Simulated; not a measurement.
SrTiO3 (cubic perovskite): measured values beside static-lattice DFT from the program (plane waves, PAW), each functional on its own relaxed cell.

Basis and source of the measured values:
- a, V: 0 K or low temperature; 0 K; cubic phase extrapolated to 0 K; as given in D. I. Bilc, R. Orlando, R. Shaltaf et al., Physical Review B (2008), arXiv:0805.0753
- gap: indirect; static lattice; as given in Anna Miglio, Véronique Brousseau-Couture, Emile Godbout et al., npj Computational Materials (2020), arXiv:2011.12765
- ε∞: temperature not stated; as given in Aleksandr Pishtshev, Physica B Condensed Matter (2010), arXiv:1006.0353
- C11, C12, C44: room temperature; 273 K; as given in Carl M Frostenson, Erik Jedvik Granhed, Vivekanand Shukla et al., Electronic Structure (2021), arXiv:2109.07393

```tsv
quantity	measured	HSE06	LDA	PBE	PBEsol	r²SCAN
a (Å)	3.890	3.895	3.855	3.937	3.891	3.908
V (Å³/atom)	11.77	11.82	11.46	12.20	11.79	11.93
gap (eV)	3.59	3.36	1.86	1.85	1.86	2.27
ε∞	5.20	–	6.30	–	6.31	5.64
C11 (GPa)	318	–	384	–	351	352
C12 (GPa)	103	–	111	–	104	108
C44 (GPa)	124	–	119	–	114	122
gap with spin–orbit coupling (eV)	3.59	3.33	–	1.83	1.84	2.25
```

Errors where the measurement is reduced to the static lattice: gap: HSE06 -6.3 %, LDA -48.2 %, PBE -48.5 %, PBEsol -48.2 %, r²SCAN -36.8 %.

Where the basis is not the static lattice, differences also hold thermal and zero-point effects, which the calculations leave out.

Unstable at this level: SrTiO3, cubic perovskite with LDA; SrTiO3, cubic perovskite with PBEsol; SrTiO3, cubic perovskite with r²SCAN. All cells were relaxed under the symmetry of their starts (and spin orders); stability against distortions was not tested throughout. Named crystals with no word on spin ran without spin polarisation. Spin–orbit coupling is left out wherever it is not named.

Potentials: the earlier of the program's two PAW sets. The files were generated under PBE; for other functionals the program regenerates the frozen cores, and for LDA and PBEsol the local potential too.

The program is a plane-wave DFT code.
